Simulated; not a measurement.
# AlH2− (singlet): wave-function methods side by side at scale of all distances = 1.307, 6-31++G**, part 2 of 2

Gaussian basis; 6-31++G**, core rule «outside noble gas», up to 5 orbitals frozen. Earlier steps stand in the parts before.

## (9) CCSDTQ on RHF

in.yaml reads:

```yaml
crystal:
  periodic: [false, false, false]
  atoms:
    - {symbol: Al, position_ang: [0.000000, -0.105930, 0.000000]}
    - {symbol: H, position_ang: [0.000000, 1.417823, -1.611375]}
    - {symbol: H, position_ang: [0.000000, 1.417824, 1.611374]}
basis:
  gaussian: {orbitals: "6-31++G**"}
total_charge: -1
magnetization: {spin_polarized: false}
correlation: {method: ccsdtq, electrons: outside_noble_gas}
```

Launch:

```console
$ dft run in.yaml --threads 1 --pin off --events-out ev --progress --plain --max-ram 2393MiB
```

Log, shortened:

```text
Functional definition: HF
  name "HF"
  cite "Fock, Z. Phys. 61, 126 (1930) doi:10.1007/BF01340294"
  parent pbe
[...]
550 factors; integrals over basis functions are off by at most 1.5e-7 eV
[...]
mean field -6611.52551318 eV, -242.9690811563 hartree, gradient 4.3e-6 eV, S^2 0.000000; 0 other end points of the search recorded, 0 dependent functions left out; unrestricted orbitals would lower it
5 core orbitals not correlated: weight in the atoms' cores, before any rotation towards them, 1.000 or more for the frozen orbitals, at most 0.000 for the correlated occupied ones
reference -6611.52551318 eV, -242.9690811563 hartree; 3, 3 occupied and 27, 27 virtual orbitals, 550 factors
second order -1.87541302 eV of doubles, -0.00000000 eV of singles
cycle   1  -2.29254862 eV  change   -4.2e-1 eV  update   8.0e-2
[...]
cycle  16  -2.66041925 eV  change   -4.6e-8 eV  update   2.9e-7
Total energy: -6614.18593243 eV, -243.0668497606 hartree
```

It took 13 s on 1 thread of Arm Neoverse V1, shared host.

From the report: correlation -2.6604 eV; T1 0.023; largest double amplitude 0.06.

## (10) CASSCF and MRCISD+Q, 2 electrons in 2 orbitals

in.yaml: that of step 9 with these lines changed.

```diff
@@ -9,3 +9,2 @@
 total_charge: -1
-magnetization: {spin_polarized: false}
-correlation: {method: ccsdtq, electrons: outside_noble_gas}
+correlation: {method: fic_mrcisd_q, electrons: outside_noble_gas, active_space: {window: {electrons: 2, orbitals: 2}}}
```

Same command.

Log, shortened:

```text
Functional definition: HF
  name "HF"
  cite "Fock, Z. Phys. 61, 126 (1930) doi:10.1007/BF01340294"
  parent pbe
[...]
291 factors; integrals over basis functions are off by at most 7.4e-4 eV
[...]
mean field -6611.52548072 eV, -242.9690799635 hartree, gradient 3.6e-6 eV, S^2 0.000000; 0 other end points of the search recorded, 0 dependent functions left out; unrestricted orbitals would lower it
reference -6611.52548072 eV, -242.9690799635 hartree; 8, 8 occupied and 27, 27 virtual orbitals, 291 factors
state -6612.03259877 eV, -242.9877162082 hartree
contracted CI cycle   1: correlation 0.00000000 eV, 0.0000000000 hartree, residual 9.19e0 eV
contracted CI cycle   2: correlation -1.87478817 eV, -0.0688971945 hartree, residual 2.11e0 eV
contracted CI cycle   3: correlation -1.99700073 eV, -0.0733884232 hartree, residual 7.39e-1 eV
[...]
contracted CI cycle   3: correlation -2.06491551 eV, -0.0758842453 hartree, residual 6.93e-1 eV
contracted CI cycle   4: correlation -2.08172872 eV, -0.0765021195 hartree, residual 2.94e-1 eV
contracted CI cycle   5: correlation -2.08422888 eV, -0.0765939985 hartree, residual 9.78e-2 eV
contracted CI cycle   6: correlation -2.08458118 eV, -0.0766069454 hartree, residual 3.98e-2 eV
contracted CI cycle   7: correlation -2.08463240 eV, -0.0766088278 hartree, residual 1.39e-2 eV
contracted CI cycle   8: correlation -2.08463895 eV, -0.0766090684 hartree, residual 4.58e-3 eV
contracted CI cycle   9: correlation -2.08463960 eV, -0.0766090924 hartree, residual 1.81e-3 eV
contracted CI cycle  10: correlation -2.08463969 eV, -0.0766090958 hartree, residual 7.05e-4 eV
state -6611.93263198 eV, -242.9840424963 hartree; corrected -6614.19006904 eV, -243.0670017783 hartree
state -6612.03259877 eV, -242.9877162082 hartree; corrected -6614.22163836 eV, -243.0681619293 hartree
[...]
Total energy: -6614.22163836 eV, -243.0681619293 hartree
```

Wall time 0.66 s (1 thread of Arm Neoverse V1, shared host).

From the report: 4 determinants; active occupations 1.95, 0.05.

## (11) CASSCF and NEVPT2, 2 electrons in 2 orbitals

in.yaml: that of step 10 with these lines changed.

```diff
@@ -9,2 +9,2 @@
 total_charge: -1
-correlation: {method: fic_mrcisd_q, electrons: outside_noble_gas, active_space: {window: {electrons: 2, orbitals: 2}}}
+correlation: {method: sc_nevpt2, electrons: outside_noble_gas, active_space: {window: {electrons: 2, orbitals: 2}}}
```

Same command.

Log, shortened:

```text
Functional definition: HF
  name "HF"
  cite "Fock, Z. Phys. 61, 126 (1930) doi:10.1007/BF01340294"
  parent pbe
[...]
291 factors; integrals over basis functions are off by at most 7.4e-4 eV
[...]
mean field -6611.52548072 eV, -242.9690799635 hartree, gradient 3.6e-6 eV, S^2 0.000000; 0 other end points of the search recorded, 0 dependent functions left out; unrestricted orbitals would lower it
reference -6611.52548072 eV, -242.9690799635 hartree; 8, 8 occupied and 27, 27 virtual orbitals, 291 factors
state -6612.03259877 eV, -242.9877162082 hartree
state -6612.03259877 eV, -242.9877162082 hartree; corrected -6613.51441587 eV, -243.0421719822 hartree
state -6611.93263198 eV, -242.9840424963 hartree
state -6611.93263198 eV, -242.9840424963 hartree; corrected -6613.45725972 eV, -243.0400715322 hartree
state -6612.03259877 eV, -242.9877162082 hartree; corrected -6613.51441587 eV, -243.0421719822 hartree
[...]
Total energy: -6613.51441587 eV, -243.0421719822 hartree
```

Wall time 0.36 s (1 thread of Arm Neoverse V1, shared host).

From the report: 4 determinants; active occupations 1.95, 0.05.

## (12) CASSCF and MRCISD+Q, 6 electrons in 6 orbitals

in.yaml: that of step 11 with these lines changed.

```diff
@@ -9,2 +9,2 @@
 total_charge: -1
-correlation: {method: sc_nevpt2, electrons: outside_noble_gas, active_space: {window: {electrons: 2, orbitals: 2}}}
+correlation: {method: fic_mrcisd_q, electrons: outside_noble_gas, active_space: {window: {electrons: 6, orbitals: 6}, shells: [{species: Al, l: s, shell: 3}, {species: Al, l: p, shell: 3}, {species: H, l: s, shell: 1}]}}
```

Same command.

Log, shortened:

```text
Functional definition: HF
  name "HF"
  cite "Fock, Z. Phys. 61, 126 (1930) doi:10.1007/BF01340294"
  parent pbe
[...]
550 factors; integrals over basis functions are off by at most 1.5e-7 eV
[...]
mean field -6611.52551318 eV, -242.9690811563 hartree, gradient 4.3e-6 eV, S^2 0.000000; 0 other end points of the search recorded, 0 dependent functions left out; unrestricted orbitals would lower it
reference -6611.52551318 eV, -242.9690811563 hartree; 8, 8 occupied and 27, 27 virtual orbitals, 550 factors
state -6612.96022256 eV, -243.0218057537 hartree
contracted CI cycle   1: correlation 0.00000000 eV, 0.0000000000 hartree, residual 7.54e0 eV
contracted CI cycle   2: correlation -1.06752065 eV, -0.0392306603 hartree, residual 1.89e0 eV
contracted CI cycle   3: correlation -1.14641891 eV, -0.0421301180 hartree, residual 6.12e-1 eV
contracted CI cycle   4: correlation -1.15343328 eV, -0.0423878911 hartree, residual 2.10e-1 eV
contracted CI cycle   5: correlation -1.15450806 eV, -0.0424273887 hartree, residual 7.81e-2 eV
contracted CI cycle   6: correlation -1.15464444 eV, -0.0424324005 hartree, residual 2.49e-2 eV
contracted CI cycle   7: correlation -1.15466001 eV, -0.0424329726 hartree, residual 9.82e-3 eV
contracted CI cycle   8: correlation -1.15466212 eV, -0.0424330502 hartree, residual 3.13e-3 eV
contracted CI cycle   9: correlation -1.15466237 eV, -0.0424330593 hartree, residual 1.26e-3 eV
contracted CI cycle  10: correlation -1.15466240 eV, -0.0424330605 hartree, residual 4.16e-4 eV
state -6612.96022256 eV, -243.0218057537 hartree; corrected -6614.15855447 eV, -243.0658436389 hartree
Total energy: -6614.15855447 eV, -243.0658436389 hartree
Checks for a lower state left out: starts, orbital_swaps
```

Run time: 0.78 s. Hardware: 1 thread of Arm Neoverse V1, shared host.

From the report: 104 determinants; active occupations 1.96, 1.95, 1.92, 0.07, 0.05, 0.05.

## (13) CASSCF and NEVPT2, 6 electrons in 6 orbitals

in.yaml reads:

```yaml
crystal:
  periodic: [false, false, false]
  atoms:
    - {symbol: Al, position_ang: [0.000000, -0.105930, 0.000000]}
    - {symbol: H, position_ang: [0.000000, 1.417823, -1.611375]}
    - {symbol: H, position_ang: [0.000000, 1.417824, 1.611374]}
basis:
  gaussian: {orbitals: "6-31++G**"}
total_charge: -1
correlation: {method: sc_nevpt2, electrons: outside_noble_gas, active_space: {window: {electrons: 6, orbitals: 6}, shells: [{species: Al, l: s, shell: 3}, {species: Al, l: p, shell: 3}, {species: H, l: s, shell: 1}]}}
```

Same command.

Log:

```text
Functional definition: HF
  name "HF"
  cite "Fock, Z. Phys. 61, 126 (1930) doi:10.1007/BF01340294"
  parent pbe
  exchange = exact_x
  correlation = 0
550 factors; integrals over basis functions are off by at most 1.5e-7 eV
mean field evaluation 1: about -6610.8614 eV, gradient 8.4e0 eV
mean field evaluation 2: about -6610.8629 eV, gradient 8.4e0 eV
mean field evaluation 4: about -6611.5107 eV, gradient 8.9e-1 eV
mean field evaluation 8: about -6611.5255 eV, gradient 1.4e-3 eV
mean field -6611.52551318 eV, -242.9690811563 hartree, gradient 4.3e-6 eV, S^2 0.000000; 0 other end points of the search recorded, 0 dependent functions left out; unrestricted orbitals would lower it
reference -6611.52551318 eV, -242.9690811563 hartree; 8, 8 occupied and 27, 27 virtual orbitals, 550 factors
state -6612.96022256 eV, -243.0218057537 hartree
state -6612.96022256 eV, -243.0218057537 hartree; corrected -6613.77148455 eV, -243.0516190819 hartree
Total energy: -6613.77148455 eV, -243.0516190819 hartree
Checks for a lower state left out: starts, orbital_swaps
```

It took 0.39 s on 1 thread of Arm Neoverse V1, shared host.

From the report: 104 determinants; active occupations 1.96, 1.95, 1.92, 0.07, 0.05, 0.05.

## (14) Full CI

in.yaml reads:

```yaml
crystal:
  periodic: [false, false, false]
  atoms:
    - {symbol: Al, position_ang: [0.000000, -0.105930, 0.000000]}
    - {symbol: H, position_ang: [0.000000, 1.417823, -1.611375]}
    - {symbol: H, position_ang: [0.000000, 1.417824, 1.611374]}
basis:
  gaussian: {orbitals: "6-31++G**"}
total_charge: -1
correlation: {method: fci, electrons: outside_noble_gas}
```

The command is unchanged.

Log:

```text
Functional definition: HF
  name "HF"
  cite "Fock, Z. Phys. 61, 126 (1930) doi:10.1007/BF01340294"
  parent pbe
  exchange = exact_x
  correlation = 0
550 factors; integrals over basis functions are off by at most 1.5e-7 eV
mean field evaluation 1: about -6610.8614 eV, gradient 8.4e0 eV
mean field evaluation 2: about -6610.8629 eV, gradient 8.4e0 eV
mean field evaluation 4: about -6611.5107 eV, gradient 8.9e-1 eV
mean field evaluation 8: about -6611.5255 eV, gradient 1.4e-3 eV
mean field -6611.52551318 eV, -242.9690811563 hartree, gradient 4.3e-6 eV, S^2 0.000000; 0 other end points of the search recorded, 0 dependent functions left out; unrestricted orbitals would lower it
5 core orbitals not correlated: weight in the atoms' cores, before any rotation towards them, 1.000 or more for the frozen orbitals, at most 0.000 for the correlated occupied ones
reference -6611.52551318 eV, -242.9690811563 hartree; 3, 3 occupied and 27, 27 virtual orbitals, 550 factors
state -6614.18584901 eV, -243.0668466948 hartree
Total energy: -6614.18584901 eV, -243.0668466948 hartree
```

Run time: 19 s. Hardware: 1 thread of Arm Neoverse V1, shared host; peak memory 0.43 GiB.

From the report: 4,171,528 determinants, symmetry A1.

## (15) How many determinants matter

Natural occupations of the FCI state about the gap (report; correlated orbitals 1 to 10): 1.946, 1.929, 1.884, 0.066, 0.060, 0.053, 0.015, 0.012, 0.008, 0.007. The count of effectively unpaired electrons, Σ n²(2 − n)², is 0.12; a single determinant of this spin has 0.

## (16) The ladder

The yardstick is full CI for this spin, exact in this basis with these frozen cores. Rows without a time come out of other runs: HF, MP2 and CCSD of CCSD(T), CCSDT of CCSDT(Q), CASSCF and MRCISD of the multireference runs.

Differences are taken before rounding.

```csv
method,energy from the lowest RHF (meV),from FCI (meV),time
RHF,0.0,+2660.4,
UHF,-4.4,+2656.0,0.3 s
RMP2,-1875.4,+785.0,
CISD,-2443.1,+217.2,0.6 s
RCCSD,-2575.5,+84.8,
RCCSD(T),-2637.7,+22.6,0.24 s
BCCD(T),-2637.6,+22.7,0.3 s
RCCSDT,-2658.1,+2.3,
RCCSDT(Q),-2659.9,+0.4,0.91 s
RCCSDTQ,-2660.5,-0.1,13 s
CASSCF pair,-507.1,+2153.3,
NEVPT2 pair,-1988.9,+671.4,0.36 s
MRCISD pair,-2522.8,+137.5,
MRCISD+Q pair,-2696.2,-35.8,0.66 s
CASSCF valence,-1434.7,+1225.6,
NEVPT2 valence,-2246.0,+414.4,0.39 s
MRCISD valence,-2589.4,+71.0,
MRCISD+Q valence,-2633.1,+27.3,0.78 s
FCI,-2660.4,0,19 s
```

Among the levels timed on like hardware and quicker than the yardstick, those that no quicker one beats, quickest first: RCCSD(T) (0.24 s, +22.6 meV); RCCSDT(Q) (0.91 s, +0.4 meV); RCCSDTQ (13 s, -0.1 meV). Runs this short are mostly start-up, so their order is noise.

Not comparable, so not listed: CCSD(T) on UHF; CCSDT(Q) on UHF (they don't share determinant, frozen orbitals or solution with the rows shown, or repeat one).

## (17) Outcome

The summary covers parts 1 to 2.

| quantity | value |
| --- | --- |
| FCI below the RHF energy | -2.6604 eV |
| RMP2 from FCI | +785.0 meV |
| RCCSD from FCI | +84.8 meV |
| RCCSD(T) from FCI | +22.6 meV |
| RCCSDT(Q) from FCI | +0.4 meV |
| NEVPT2 pair from FCI | +671.4 meV |
| MRCISD+Q pair from FCI | -35.8 meV |
| NEVPT2 valence from FCI | +414.4 meV |
| levels within 1 kcal/mol (43 meV) | RCCSD(T), BCCD(T), RCCSDT, RCCSDT(Q), RCCSDTQ, MRCISD+Q pair, MRCISD+Q valence |
| T1 diagnostic | 0.023 |
| effectively unpaired electrons | 0.12 |

What this shows: RCCSD(T) lands +22.6 meV from the yardstick (0.9 % of the correlation energy). MRCISD+Q pair falls below full CI: the +Q correction isn't variational, and the cores differ from full CI's. One determinant dominates. Of the multireference levels listed MRCISD+Q valence comes nearest in total energy (+27.3 meV), which doesn't show that its space is the better one. These misses are within one basis, not against nature.
